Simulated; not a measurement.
# AlBH₂ (singlet): correlated methods under varied settings at distance B1–H3 = 2.230 Å, part 2 of 2

Gaussian basis; the settings change from run to run. The steps go on from the part before.

### Step 7. MP2 on RHF/aug-cc-pVDZ

Input file in.yaml:

```yaml
crystal:
  periodic: [false, false, false]
  atoms:
    - {symbol: B, position_ang: [0.000000, -0.021607, 1.470453]}
    - {symbol: Al, position_ang: [0.000000, -0.021607, -0.769998]}
    - {symbol: H, position_ang: [0.000000, 1.836720, 2.703142]}
    - {symbol: H, position_ang: [0.000000, -1.026587, 2.137089]}
basis:
  gaussian: {orbitals: aug-cc-pVDZ}
magnetization: {spin_polarized: false}
correlation: {method: mp2, electrons: outside_noble_gas}
output: {forces: true}
```

Command:

```console
> dft run in.yaml --threads 1 --pin off --events-out ev --progress --plain --max-ram 2393MiB
```

Output, cut to the lines that bear on the results:

```text
Functional definition: HF
  name "HF"
  cite "Fock, Z. Phys. 61, 126 (1930) doi:10.1007/BF01340294"
  parent pbe
[...]
670 factors; integrals over basis functions are off by at most 1.0e-3 eV
[...]
mean field -7280.73225515 eV, -267.5619753194 hartree, gradient 1.1e-6 eV, S^2 0.000000; 3 other end points of the search recorded, 0 dependent functions left out; unrestricted orbitals would lower it
6 core orbitals not correlated: weight in the atoms' cores, before any rotation towards them, 1.000 or more for the frozen orbitals, at most 0.000 for the correlated occupied ones
reference -7280.73225515 eV, -267.5619753194 hartree; 4, 4 occupied and 58, 58 virtual orbitals, 670 factors
second order -3.69603212 eV of doubles, -0.00000000 eV of singles
[...]
Total energy: -7284.42828728 eV, -267.6978019946 hartree
Atom 0 at     0.000000    -0.021607     1.470453 Å, force     0.000000     1.993783     1.213958 eV/Å
Atom 1 at     0.000000    -0.021607    -0.769998 Å, force    -0.000000     0.252143    -0.202034 eV/Å
Atom 2 at     0.000000     1.836720     2.703142 Å, force     0.000000    -2.412480    -1.552290 eV/Å
Atom 3 at     0.000000    -1.026587     2.137089 Å, force    -0.000000     0.166554     0.540366 eV/Å
Dipole moment:     0.000000    -0.360385    -0.323549 e Å
```

Run time: 1.3 s. Hardware: 1 thread of Arm Neoverse V1, shared host.

### Step 8. CCSDT(Q)/STO-3G

in.yaml, as its differences from that of step 7:

```diff
@@ -8,5 +8,5 @@
 basis:
-  gaussian: {orbitals: aug-cc-pVDZ}
+  gaussian: {orbitals: STO-3G}
 magnetization: {spin_polarized: false}
-correlation: {method: mp2, electrons: outside_noble_gas}
-output: {forces: true}
+hamiltonian: {xc: {name: PBE0}}
+correlation: {method: ccsdt_q, electrons: outside_noble_gas}
```

Same command.

Output, cut to the lines that bear on the results:

```text
Functional definition: PBE0
  name "PBE0"
  cite "Adamo & Barone, J. Chem. Phys. 110, 6158 (1999) doi:10.1063/1.478522"
  cite "Perdew, Burke & Ernzerhof, Phys. Rev. Lett. 77, 3865 (1996) doi:10.1103/PhysRevLett.77.3865"
  parent pbe
[...]
255 factors; integrals over basis functions are off by at most 2.7e-8 eV
[...]
mean field -7204.62889113 eV, -264.7652282762 hartree, gradient 1.3e-6 eV, S^2 0.000000; 1 other end points of the search recorded, 0 dependent functions left out; unrestricted orbitals would lower it
[...]
unrestricted determinant -7190.67276964 eV, -264.2523502712 hartree, S^2 0.7953
6 core orbitals not correlated: weight in the atoms' cores, before any rotation towards them, 0.999 or more for the frozen orbitals, at most 0.000 for the correlated occupied ones
reference -7189.14188560 eV, -264.1960913203 hartree; 4, 4 occupied and 6, 6 virtual orbitals, 255 factors
second order -2.60981395 eV of doubles, -0.11204144 eV of singles
cycle   1  -3.45567954 eV  change   -7.5e-1 eV  update   1.3e-1
[...]
cycle  19  -4.23002135 eV  change   -2.5e-7 eV  update   6.2e-7
perturbative correction -0.00284833 eV, -0.0001046741 hartree
Total energy: -7193.37475528 eV, -264.3516464120 hartree
```

Run time: 0.87 s. Hardware: 1 thread of Arm Neoverse V1, shared host.

From the report: correlation -4.2329 eV; T1 0.021; largest double amplitude 0.19. The orbitals are Kohn-Sham ones, so correlation energy and T1 don't compare with those on Hartree-Fock orbitals.

### Step 9. BCCD on UHF/def2-SVP

in.yaml, as its differences from that of step 8:

```diff
@@ -8,5 +8,5 @@
 basis:
-  gaussian: {orbitals: STO-3G}
-magnetization: {spin_polarized: false}
-hamiltonian: {xc: {name: PBE0}}
-correlation: {method: ccsdt_q, electrons: outside_noble_gas}
+  gaussian: {orbitals: def2-SVP}
+magnetization: {spin_polarized: true, initial_magnetization: 0}
+correlation: {method: bccd, electrons: outside_noble_gas}
+output: {forces: true}
```

Same command.

Output, cut to the lines that bear on the results:

```text
Functional definition: HF
  name "HF"
  cite "Fock, Z. Phys. 61, 126 (1930) doi:10.1007/BF01340294"
  parent pbe
[...]
406 factors; integrals over basis functions are off by at most 1.2e-3 eV
[...]
mean field -7278.37529128 eV, -267.4753584947 hartree, gradient 2.5e-6 eV, S^2 1.090171; 23 other end points of the search recorded, 0 dependent functions left out
determinant -7278.37529128 eV, -267.4753584947 hartree, with singles and doubles -7282.44590546 eV, -267.6249508065 hartree
determinant -7277.90905447 eV, -267.4582246080 hartree, with singles and doubles -7281.65695507 eV, -267.5959574145 hartree
determinant -7277.24589506 eV, -267.4338539491 hartree, with singles and doubles -7281.35429647 eV, -267.5848349162 hartree
determinant -7275.99701001 eV, -267.3879582701 hartree, with singles and doubles -7279.60968281 eV, -267.5207215467 hartree
6 core orbitals not correlated: weight in the atoms' cores, before any rotation towards them, 1.000 or more for the frozen orbitals, at most 0.000 for the correlated occupied ones
reference -7278.37529128 eV, -267.4753584947 hartree; 4, 4 occupied and 32, 32 virtual orbitals, 406 factors
second order -2.67790416 eV of doubles, -0.00000000 eV of singles
cycle   1  -4.27232136 eV  change   -2.0e-1 eV  update   6.5e-2
[...]
cycle  35  -4.20979465 eV  change   -1.8e-8 eV  update   1.5e-7
[...]
Total energy: -7282.58508593 eV, -267.6300655945 hartree
Atom 0 at     0.000000    -0.021607     1.470453 Å, force    -0.000030     1.751337     0.675352 eV/Å
Atom 1 at     0.000000    -0.021607    -0.769998 Å, force     0.000008     0.230674     0.173504 eV/Å
Atom 2 at     0.000000     1.836720     2.703142 Å, force     0.000007    -2.089367    -1.352936 eV/Å
Atom 3 at     0.000000    -1.026587     2.137089 Å, force     0.000014     0.107356     0.504080 eV/Å
Dipole moment:     0.000050    -0.257625    -0.249647 e Å
```

Run time: 9 s. Hardware: 1 thread of Arm Neoverse V1, shared host.

From the report: ⟨S²⟩ of the determinant 1.090 (pure singlet: 0.00); correlation -4.2098 eV; largest double amplitude 0.13. The determinant is far from a pure spin state, so its energy mixes those of several spin states (harmless only where they are near-degenerate, as at dissociation).

### Step 10. CCSD(T) on UHF/cc-pVDZ

in.yaml, as its differences from that of step 9:

```diff
@@ -8,5 +8,4 @@
 basis:
-  gaussian: {orbitals: def2-SVP}
+  gaussian: {orbitals: cc-pVDZ}
 magnetization: {spin_polarized: true, initial_magnetization: 0}
-correlation: {method: bccd, electrons: outside_noble_gas}
-output: {forces: true}
+correlation: {method: ccsd_t, electrons: all}
```

The command is unchanged.

Output, cut to the lines that bear on the results:

```text
Functional definition: HF
  name "HF"
  cite "Fock, Z. Phys. 61, 126 (1930) doi:10.1007/BF01340294"
  parent pbe
[...]
402 factors; integrals over basis functions are off by at most 1.5e-3 eV
[...]
mean field -7281.21718420 eV, -267.5797961331 hartree, gradient 2.3e-6 eV, S^2 1.121204; 25 other end points of the search recorded, 0 dependent functions left out
determinant -7281.21718420 eV, -267.5797961331 hartree, with singles and doubles -7285.52805130 eV, -267.7382175771 hartree
determinant -7280.74624652 eV, -267.5624894926 hartree, with singles and doubles -7284.76952739 eV, -267.7103423374 hartree
determinant -7280.09803462 eV, -267.5386681447 hartree, with singles and doubles -7284.44809342 eV, -267.6985298568 hartree
determinant -7279.41750869 eV, -267.5136592780 hartree, with singles and doubles -7283.50945932 eV, -267.6640356899 hartree
determinant -7279.29000846 eV, -267.5089737310 hartree, with singles and doubles -7283.21571856 eV, -267.6532409162 hartree
determinant -7278.81525539 eV, -267.4915268774 hartree, with singles and doubles -7282.72416636 eV, -267.6351767060 hartree
determinant -7281.17434626 eV, -267.5782218678 hartree, with singles and doubles -7285.54916118 eV, -267.7389933507 hartree
determinant -7281.21718420 eV, -267.5797961331 hartree, with singles and doubles -7285.63446086 eV, -267.7421280563 hartree
determinant -7281.17434626 eV, -267.5782218678 hartree, with singles and doubles -7285.63069784 eV, -267.7419897677 hartree
determinant -7280.65406534 eV, -267.5591018967 hartree, with singles and doubles -7285.68823553 eV, -267.7441042390 hartree
reference -7281.21718420 eV, -267.5797961331 hartree; 10, 10 occupied and 32, 32 virtual orbitals, 402 factors
second order -2.88043127 eV of doubles, -0.00000000 eV of singles
cycle   1  -4.41727949 eV  change   -2.8e-6 eV  update   5.5e-6
perturbative correction -0.18723982 eV, -0.0068809366 hartree
Total energy: -7285.82170351 eV, -267.7490090968 hartree
```

It took 17 s on 1 thread of Arm Neoverse V1, shared host.

From the report: ⟨S²⟩ of the determinant 1.121 (pure singlet: 0.00); correlation -4.6045 eV; T1 0.090; largest double amplitude 0.11. The determinant is far from a pure spin state, so its energy mixes those of several spin states (harmless only where they are near-degenerate, as at dissociation).

### Step 11. The runs in one table

Where basis and cores are those of an earlier RCCSDT(Q)/cc-pVDZ run (-7285.7586 eV), and the state is the same kind, the miss against it is given. † marks a result that the program doubts.

```
                               level         correlated  functions  energy (eV)  from RCCSDT(Q) (meV)    time
                 CCSD on RHF/cc-pVDZ  outside noble gas         42   -7285.5268                 231.7     1 s
CASSCF(4,3)/cc-pVDZ (relativity set)                            42   -7292.0523                        0.51 s
                  BCCD on RHF/STO-3G                all         16   -7193.5340                        0.36 s
   CCSDT/cc-pVDZ (on B3LYP orbitals)  outside noble gas         42   -7285.6917                  66.9   2.9 s
               MRCISD+Q(2,4)/6-31G †  outside noble gas         26   -7283.4022                         1.1 s
              MP2 on RHF/aug-cc-pVDZ  outside noble gas         68   -7284.4283                         1.3 s
  CCSDT(Q)/STO-3G (on PBE0 orbitals)  outside noble gas         16   -7193.3748                        0.87 s
                BCCD on UHF/def2-SVP  outside noble gas         42   -7282.5851                           9 s
              CCSD(T) on UHF/cc-pVDZ                all         42   -7285.8217                          17 s
```

### Step 12. What came out

What follows sums up all 2 parts.

| quantity | value |
| --- | --- |
| runs | 9 |
| quickest | BCCD on RHF/STO-3G, 0.36 s |
| slowest | CCSD(T) on UHF/cc-pVDZ, 17 s |

Total energies in different bases, with other cores or another treatment of relativity can't be set against each other. CCSD(T) on UHF/cc-pVDZ took 46 times as long as BCCD on RHF/STO-3G; the jobs differ in more than the method. Among the correlated runs with a miss given, it spans +67 to +232 meV. Cores frozen from Kohn-Sham orbitals shift the total energy.
